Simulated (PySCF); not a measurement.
# CISD/6-31G run of NH3 (ammonia)

What is the vertical ionisation energy of NH3 (ammonia) at CISD/6-31G? The job is set up through a Python script.

Program for the calculation: PySCF 2.14.0.

5 further runs of the same task are left out: 5 set aside as unsound or not needed.

**Experimental background.**

From NIST CCCBDB, for the gas: vertical ionisation energy 10.82 eV.

The results are compared with them further down.

### 1 The structure to begin with

NH3: 4 atoms, total charge 0, spin state singlet. As SMILES, `N`. The shape is that of a PBE0-D4/def2-TZVP optimisation.

Bond lengths: N1–H2 1.013 Å, N1–H3 1.013 Å, N1–H4 1.013 Å. Angles: H2–N1–H3 107.1°, H2–N1–H4 107.1°, H3–N1–H4 107.1°.

### 2 A single-point energy at CISD/6-31G

input.py reads:

```python
from pyscf import gto, scf, ci

mol = gto.Mole()
mol.atom = '''
N     -0.132111     0.471430     0.209627
H      0.926854    -0.570357     1.415745
H     -1.677094    -0.570584    -0.224707
H      0.882351     0.669492    -1.400665
'''
mol.max_memory = 1860
mol.basis = '6-31g'
mol.verbose = 3
mol.charge = 0
mol.unit = 'bohr'
mol.build()

hf = scf.RHF(mol)
hf.conv_tol = 1e-10
hf.kernel()
if not hf.converged:
    hf = hf.newton().run(hf.mo_coeff, hf.mo_occ)

cisd = ci.CISD(hf, frozen=1)
cisd.kernel()
e_tot = cisd.e_tot
print('E(%s) = %.9f' % ('CISD', e_tot))
```

Command:

```console
OMP_NUM_THREADS=1 python input.py
```

What it wrote:

```text
converged SCF energy = -56.1613571116493
E(RCISD) = -56.28478640669523  E_corr = -0.1234292950459146
E(CISD) = -56.284786407
```

Run time: 0.7 s. Hardware: 1 thread of Arm Neoverse V1, shared host; peak memory 0.1 GiB.

### 3 The doublet cation

input.py reads:

```python
from pyscf import gto, scf, ci

mol = gto.M(
    atom='N -0.069910 0.249470 0.110930; H 0.490470 -0.301820 0.749180; H -0.887480 -0.301940 -0.118910; H 0.466920 0.354280 -0.741200',
    spin=1,
    verbose=3,
    max_memory=1860,
    basis='6-31g',
    charge=1,
)

myscf = scf.UHF(mol)
myscf.conv_tol = 1e-10
myscf.kernel()
if not myscf.converged:
    myscf = myscf.newton().run(myscf.mo_coeff, myscf.mo_occ)

cisd = ci.CISD(myscf, frozen=1)
cisd.kernel()
energy = cisd.e_tot
print('E(%s) = %.9f' % ('CISD', energy))
```

Command:

```console
OMP_NUM_THREADS=1 python input.py
```

What it wrote:

```text
converged SCF energy = -55.8260480003652  <S^2> = 0.75719563  2S+1 = 2.0071827
E(UCISD) = -55.92655963565788  E_corr = -0.1005116352927055
E(CISD) = -55.926559636
```

Wall time 0.72 s (1 thread of Arm Neoverse V1, shared host); peak memory 0.1 GiB.

### 4 Results

Level: CISD/6-31G, 1 core orbital frozen.

| quantity | value |
| --- | --- |
| singlet NH3: total energy | -56.28479 Eh |
| singlet NH3: dipole moment (Hartree–Fock density) | 2.30 D |
| singlet NH3: HOMO energy (Hartree–Fock orbitals) | -11.26 eV |
| singlet NH3: LUMO energy (Hartree–Fock orbitals) | 5.87 eV |
| singlet NH3: HOMO–LUMO gap (Hartree–Fock orbitals) | 17.13 eV |
| singlet NH3: correlation energy (1 core orbital frozen) | -123.4 mEh |
| doublet cation: total energy | -55.92656 Eh |
| doublet cation: HOMO energy (Hartree–Fock orbitals) (highest over α and β) | -26.38 eV |
| doublet cation: LUMO energy (Hartree–Fock orbitals) (lowest over α and β) | -7.36 eV |
| doublet cation: correlation energy (1 core orbital frozen) | -100.5 mEh |
| doublet cation: ⟨S²⟩ of the reference determinant | 0.757 |
| vertical ionisation energy (to the doublet cation) | 9.748 eV |

In words: The vertical ionisation energy comes to 9.75 eV (225 kcal/mol). The measured vertical value is 10.82 eV (NIST CCCBDB): this level is 1.07 eV (10 %) too low. Mulliken charges (doublet cation) of the mean-field density run from -0.42 on N1 to +0.47 on H2.
